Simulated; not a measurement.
In DFT-PBEsol with PAW potentials, LiTaO3 in the trigonal phase (R3c; Li on 6a, Ta on 6a, O on 18b) relaxes to a = 5.140 Å, c = 13.772 Å. Ta has 6 nearest neighbours from 1.92 Å (octahedral). Its formation energy from the elements is -2.72 eV/atom, with no fitted shifts.

It is gapped at this level: 3.79 eV (smallest direct gap 3.82 eV). HSE06 on the same cell gives 5.37 eV. Gap from PBEsol with spin–orbit coupling: 3.67 eV.

An equation-of-state fit gives a bulk modulus of 121 GPa. The relaxed-ion elastic constants in GPa are C11 = 231, C12 = 51.1, C13 = 82.4, C14 = -9.2, C33 = 271, C44 = 92.4. The elastic constants imply a Debye temperature near 519 K. Perturbation theory gives ε∞ = 5.06 (xx = yy), 5.17 (zz). Born charges are Li +1.12, Ta +7.29, O -2.80 e.

Measured, for comparison: gap (eV) 3.93 [experimental column, as cited; temperature not stated; as given in arXiv:1204.4024] against 3.79 (3.67 with spin–orbit coupling); HSE06 5.37; ΔH_f (eV/atom) -2.94 [room temperature; 298 K; as given in Amanda Wang, Ryan Kingsbury, Matthew McDermott et al., Scientific Reports (2021), doi:10.1038/s41598-021-94550-5] against -2.72. The calculation is for a static lattice.

The PBEsol relaxation kept the symmetry of its start. No spin polarisation was allowed. The references are the lowest solids computed at this level, not always the standard phases (solids in place of the gases). Spin–orbit coupling is left out wherever it is not named.

Potentials: the later of the program's two PAW sets.
